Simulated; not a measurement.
# Si₂NH₆ radical: single points with varied inputs, part 2 of 2

Gaussian basis; the settings change from run to run. Earlier steps stand in the parts before.

## 7. wPBEh/6-31G

This run has charge -1, multiplicity 1.

in.yaml reads:

```yaml
crystal:
  periodic: [false, false, false]
  atoms:
    - {symbol: N, position_ang: [-0.800122, 0.840294, -1.401345]}
    - {symbol: Si, position_ang: [-0.412586, 0.902057, 0.278940]}
    - {symbol: Si, position_ang: [0.627803, -1.077022, 0.962541]}
    - {symbol: H, position_ang: [-1.356728, 0.089936, -1.777724]}
    - {symbol: H, position_ang: [-0.920915, 1.689329, -1.930011]}
    - {symbol: H, position_ang: [0.461641, 2.102092, 0.448155]}
    - {symbol: H, position_ang: [1.938503, -1.353910, 0.307225]}
    - {symbol: H, position_ang: [-0.282415, -2.217043, 0.659822]}
    - {symbol: H, position_ang: [0.833320, -1.021934, 2.435297]}
basis:
  gaussian: {orbitals: 6-31G}
total_charge: -1
hamiltonian: {xc: {name: wPBEh}}
```

Started as:

```bash
$ dft run in.yaml --threads 2 --pin off --events-out ev --progress --plain --max-ram 32768MiB --backend cpu
```

The log of the run, cut to the lines that bear on the results:

```text
Functional definition: wPBEh
  name "wPBEh"
  cite "Heyd, Scuseria & Ernzerhof, J. Chem. Phys. 118, 8207 (2003) doi:10.1063/1.1564060"
  cite "Krukau, Vydrov, Izmaylov & Scuseria, J. Chem. Phys. 125, 224106 (2006) doi:10.1063/1.2404663"
  cite "Heyd & Scuseria, J. Chem. Phys. 120, 7274 (2004) doi:10.1063/1.1668634"
  cite "Ernzerhof & Perdew, J. Chem. Phys. 109, 3313 (1998) doi:10.1063/1.476928"
  cite "Perdew, Burke & Ernzerhof, Phys. Rev. Lett. 77, 3865 (1996) doi:10.1103/PhysRevLett.77.3865"
  parent pbe
[...]
604 factors; integrals over basis functions are off by at most 2.2e-4 eV
113 factors; integrals over basis functions are off by at most 4.6e-7 eV
[...]
mean field -17331.67662983 eV, -636.9273683139 hartree, gradient 1.5e-5 eV, S^2 0.000000; 0 other end points of the search recorded, 0 dependent functions left out
reference -17331.67666578 eV, -636.9273696350 hartree; 21, 21 occupied and 26, 26 virtual orbitals, 604 factors
Total energy: -17331.67666578 eV, -636.9273696350 hartree
```

Run time: 1.7 s. Hardware: 2 threads, shared host.

## 8. CAM-B3LYP/ANO-RCC-VTZP

This run has D4 dispersion, the search for lower states set to off.

Edit in.yaml of step 7 so:

```diff
@@ -13,4 +13,6 @@
 basis:
-  gaussian: {orbitals: 6-31G}
-total_charge: -1
-hamiltonian: {xc: {name: wPBEh}}
+  gaussian: {orbitals: ANO-RCC-VTZP}
+magnetization: {spin_polarized: true, initial_magnetization: 1}
+hamiltonian: {xc: {name: CAM-B3LYP}, dispersion: d4}
+scf: {lower_state_search: off}
+output: {forces: true}
```

Launched as before.

The log of the run, cut to the lines that bear on the results:

```text
Functional definition: CAM-B3LYP
  name "CAM-B3LYP"
  cite "Yanai, Tew & Handy, Chem. Phys. Lett. 393, 51 (2004) doi:10.1016/j.cplett.2004.06.011"
  cite "Iikura, Tsuneda, Yanai & Hirao, J. Chem. Phys. 115, 3540 (2001) doi:10.1063/1.1383587"
  cite "Becke, Phys. Rev. A 38, 3098 (1988) doi:10.1103/PhysRevA.38.3098"
  cite "Lee, Yang & Parr, Phys. Rev. B 37, 785 (1988) doi:10.1103/PhysRevB.37.785"
  cite "Vosko, Wilk & Nusair, Can. J. Phys. 58, 1200 (1980) doi:10.1139/p80-159"
[...]
  # Exact exchange under (alpha + beta erf(omega r))/r, Becke's under what is left of 1/r.
[...]
1303 factors; their error is unknown
402 factors; integrals over basis functions are off by at most 2.4e-5 eV
[...]
mean field -17377.30679669 eV, -638.6042460168 hartree, gradient 4.6e-6 eV, S^2 0.754680; 0 other end points of the search recorded, 0 dependent functions left out
[...]
Atom 0 at    -0.800122     0.840294    -1.401345 Å, force    -0.065737     0.021767    -0.051989 eV/Å
Atom 1 at    -0.412586     0.902057     0.278940 Å, force     0.103599     0.091090     0.079768 eV/Å
Atom 2 at     0.627803    -1.077022     0.962541 Å, force     0.041777    -0.135851     0.058143 eV/Å
Atom 3 at    -1.356728     0.089936    -1.777724 Å, force     0.033780     0.039013    -0.008323 eV/Å
Atom 4 at    -0.920915     1.689329    -1.930011 Å, force     0.009637    -0.055366    -0.001303 eV/Å
Atom 5 at     0.461641     2.102092     0.448155 Å, force    -0.072533    -0.096195    -0.022049 eV/Å
Atom 6 at     1.938503    -1.353910     0.307225 Å, force    -0.126882     0.036957     0.060463 eV/Å
Atom 7 at    -0.282415    -2.217043     0.659822 Å, force     0.090274     0.108652     0.028994 eV/Å
Atom 8 at     0.833320    -1.021934     2.435297 Å, force    -0.013915    -0.010066    -0.143705 eV/Å
Dipole moment:    -0.184584     0.081183    -0.282859 e Å
Checks for a lower state left out: stability, starts, cluster_reference, orbital_swaps, neighbouring_geometries, increment
```

Run time: 18 s. Hardware: 2 threads, shared host; peak memory 0.71 GiB.

Largest force 0.159 eV/Å, dipole 1.67 D, ⟨S²⟩ 0.755.

## 9. B3LYP/6-31G*

Options: charge +1, multiplicity 1, atoms shaken by 0.08 Å, a point charge of 1.00 e beside it.

in.yaml reads:

```yaml
crystal:
  periodic: [false, false, false]
  atoms:
    - {symbol: N, position_ang: [-0.819882, 0.859744, -1.408848]}
    - {symbol: Si, position_ang: [-0.513821, 0.958601, 0.352857]}
    - {symbol: Si, position_ang: [0.496965, -1.085829, 0.970215]}
    - {symbol: H, position_ang: [-1.340869, 0.186682, -1.687924]}
    - {symbol: H, position_ang: [-1.038214, 1.647391, -1.920740]}
    - {symbol: H, position_ang: [0.416642, 2.020494, 0.514352]}
    - {symbol: H, position_ang: [2.007494, -1.280910, 0.349672]}
    - {symbol: H, position_ang: [-0.174801, -2.263656, 0.656468]}
    - {symbol: H, position_ang: [0.824157, -0.987272, 2.418680]}
basis:
  gaussian: {orbitals: "6-31G*", point_charges: [{charge: 1.00, position_ang: [6.769, -0.064, 0.007]}]}
total_charge: 1
hamiltonian: {xc: {name: B3LYP}}
output: {forces: true}
```

Same command.

The log of the run, cut to the lines that bear on the results:

```text
Functional definition: B3LYP
  name "B3LYP"
  cite "Stephens, Devlin, Chabalowski & Frisch, J. Phys. Chem. 98, 11623 (1994) doi:10.1021/j100096a001"
  cite "Becke, Phys. Rev. A 38, 3098 (1988) doi:10.1103/PhysRevA.38.3098"
  cite "Lee, Yang & Parr, Phys. Rev. B 37, 785 (1988) doi:10.1103/PhysRevB.37.785"
  cite "Vosko, Wilk & Nusair, Can. J. Phys. 58, 1200 (1980) doi:10.1139/p80-159"
[...]
659 factors; integrals over basis functions are off by at most 8.5e-4 eV
[...]
mean field -17332.14857278 eV, -636.9447118974 hartree, gradient 1.4e-5 eV, S^2 0.000000; 0 other end points of the search recorded, 0 dependent functions left out
[...]
reference -17332.14881256 eV, -636.9447207091 hartree; 20, 20 occupied and 45, 45 virtual orbitals, 659 factors
Total energy: -17332.14881256 eV, -636.9447207091 hartree
Atom 0 at    -0.819882     0.859744    -1.408848 Å, force     4.307019     4.238166     6.696326 eV/Å
Atom 1 at    -0.513821     0.958601     0.352857 Å, force     0.629927    -1.628585    -3.496601 eV/Å
Atom 2 at     0.496965    -1.085829     0.970215 Å, force     2.935150     0.163445     1.018622 eV/Å
Atom 3 at    -1.340869     0.186682    -1.687924 Å, force    -4.526292    -6.515207    -2.693609 eV/Å
Atom 4 at    -1.038214     1.647391    -1.920740 Å, force    -0.209534     2.631013    -1.631597 eV/Å
Atom 5 at     0.416642     2.020494     0.514352 Å, force     0.194779     1.554995     0.485915 eV/Å
Atom 6 at     2.007494    -1.280910     0.349672 Å, force    -1.889303     0.847385     0.241962 eV/Å
Atom 7 at    -0.174801    -2.263656     0.656468 Å, force    -1.321087    -1.424018    -0.542574 eV/Å
Atom 8 at     0.824157    -0.987272     2.418680 Å, force    -0.349776     0.148081    -0.067628 eV/Å
Dipole moment:    -0.709260     0.518200    -0.196920 e Å
```

Run time: 2.3 s. Hardware: 2 threads, shared host.

Largest force 9.020 eV/Å.

## 10. r2SCAN0/def2-SVPD

Options: restricted open-shell orbitals, a grid of angular degree 47, D3(BJ) with three-body dispersion.

in.yaml reads:

```yaml
crystal:
  periodic: [false, false, false]
  atoms:
    - {symbol: N, position_ang: [-0.800122, 0.840294, -1.401345]}
    - {symbol: Si, position_ang: [-0.412586, 0.902057, 0.278940]}
    - {symbol: Si, position_ang: [0.627803, -1.077022, 0.962541]}
    - {symbol: H, position_ang: [-1.356728, 0.089936, -1.777724]}
    - {symbol: H, position_ang: [-0.920915, 1.689329, -1.930011]}
    - {symbol: H, position_ang: [0.461641, 2.102092, 0.448155]}
    - {symbol: H, position_ang: [1.938503, -1.353910, 0.307225]}
    - {symbol: H, position_ang: [-0.282415, -2.217043, 0.659822]}
    - {symbol: H, position_ang: [0.833320, -1.021934, 2.435297]}
basis:
  gaussian: {orbitals: def2-SVPD, final_grid: {core_spheres: 20, valence_spheres: 16, degree: 47}}
magnetization: {spin_polarized: false, initial_magnetization: 1}
hamiltonian: {xc: {name: r2SCAN0}, dispersion: d3bjatm}
output: {forces: true}
```

The command is unchanged.

The log of the run, cut to the lines that bear on the results:

```text
Functional definition: r2SCAN0
  name "r2SCAN0"
  cite "Bursch, Neugebauer, Ehlert & Grimme, J. Chem. Phys. 156, 134105 (2022) doi:10.1063/5.0086040"
  cite "Furness, Kaplan, Ning, Perdew & Sun, J. Phys. Chem. Lett. 11, 8208 (2020) doi:10.1021/acs.jpclett.0c02405"
  cite "Furness, Kaplan, Ning, Perdew & Sun, J. Phys. Chem. Lett. 11, 9248 (2020) doi:10.1021/acs.jpclett.0c03077"
  parent r2scan
[...]
1128 factors; integrals over basis functions are off by at most 1.1e-3 eV
[...]
mean field -17333.62514520 eV, -636.9989749331 hartree, gradient 1.3e-5 eV, S^2 0.750000; 0 other end points of the search recorded, 0 dependent functions left out
[...]
reference -17333.62515748 eV, -636.9989753842 hartree; 21, 20 occupied and 95, 96 virtual orbitals, 1128 factors
Total energy: -17333.68638823 eV, -637.0012255730 hartree
Atom 0 at    -0.800122     0.840294    -1.401345 Å, force    -0.105868    -0.008305    -0.244002 eV/Å
Atom 1 at    -0.412586     0.902057     0.278940 Å, force     0.129140     0.054080     0.283935 eV/Å
Atom 2 at     0.627803    -1.077022     0.962541 Å, force    -0.006082    -0.033269     0.034037 eV/Å
Atom 3 at    -1.356728     0.089936    -1.777724 Å, force     0.005692    -0.010332    -0.045445 eV/Å
Atom 4 at    -0.920915     1.689329    -1.930011 Å, force    -0.006221    -0.002499    -0.036561 eV/Å
Atom 5 at     0.461641     2.102092     0.448155 Å, force    -0.009684    -0.005738     0.015559 eV/Å
Atom 6 at     1.938503    -1.353910     0.307225 Å, force     0.000012     0.025689    -0.017250 eV/Å
Atom 7 at    -0.282415    -2.217043     0.659822 Å, force    -0.011278    -0.012342    -0.002199 eV/Å
Atom 8 at     0.833320    -1.021934     2.435297 Å, force     0.004289    -0.007284     0.011926 eV/Å
Dipole moment:    -0.182245     0.078809    -0.288326 e Å
```

It took 10 s on 2 threads, shared host; peak memory 0.37 GiB.

Largest force 0.317 eV/Å, dipole 1.68 D.

## 11. All runs side by side

```
                 level  charge  multiplicity              geometry  functions  energy (eV)   time
     wPBEh/def2-mTZVPP       0             2  shaken, point charge        108   -17334.362    5 s
      B3LYP5/6-31++G**       0             4                shaken        101   -17332.774   12 s
         B3LYP/cc-pVTZ       1             1                scaled        182   -17368.001   20 s
     wPBEh/def2-mTZVPP       0             2               relaxed        108   -17335.615  4.2 s
      B3LYP/cc-pVTZ-DK       0             2               relaxed        182   -17378.723   21 s
           wPBEh/6-31G      -1             1               relaxed         47   -17331.677  1.7 s
CAM-B3LYP/ANO-RCC-VTZP       0             2               relaxed        182   -17377.462   18 s
          B3LYP/6-31G*       1             1  shaken, point charge         65   -17332.149  2.3 s
     r2SCAN0/def2-SVPD       0             2               relaxed        116   -17333.686   10 s
```

## 12. What came out

The summary covers parts 1 to 2.

| quantity | value |
| --- | --- |
| runs | 9 |
| quickest | wPBEh/6-31G, 1.7 s |
| slowest | B3LYP/cc-pVTZ-DK, 21 s |
| spread of total energies, same state and geometry | 45.0 eV |
| dipole, same state and geometry | 1.67 to 1.86 D |

What this shows: Run time spans a factor of 12, from wPBEh/6-31G to B3LYP/cc-pVTZ-DK. The jobs differ in tasks and options as well as level. The totals spread over 45 eV; they can't be compared across methods or bases. Some of these runs are scalar-relativistic and others not, which shifts the totals of all-electron atoms past neon by eV; core potentials, where a basis has them, take the core out of the total altogether. At the PBE0-D4/def2-TZVP geometry and in the same state, runs without warnings or point charges leave forces up to 0.36 eV/Å (B3LYP/cc-pVTZ-DK). At that geometry and state the dipole changes by 12 % between the lowest and highest value.
